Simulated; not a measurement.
For MgSiN₂ (Pna2₁, No. 33), PBEsol (PAW) gives:

* **cohesive energy**: 5.66 eV/atom
* **band gap**: 4.03 eV

Question: What does r²SCAN (PAW) give for the same quantities?

Answer: 
- cohesive energy: 5.35 eV/atom (drops by 0.31 eV/atom)
- band gap: 4.75 eV (increases by 0.72 eV)

For comparison: band gap 5.6 ± 0.2 eV (measured, room temperature, not corrected to a static lattice, soft X-ray absorption and emission; as tabulated in Fang (2021), arXiv:2108.07545).

Changes are worked out from the printed values.

Unless a cell is named, each level is at its own relaxed cell (PBEsol 10.66, r²SCAN 10.61 Å³/atom).

Density-functional gaps are differences of (generalised) Kohn–Sham levels.

The program's density-functional and Hartree–Fock values are scalar-relativistic unless marked +SOC, with PAW data made under PBE.
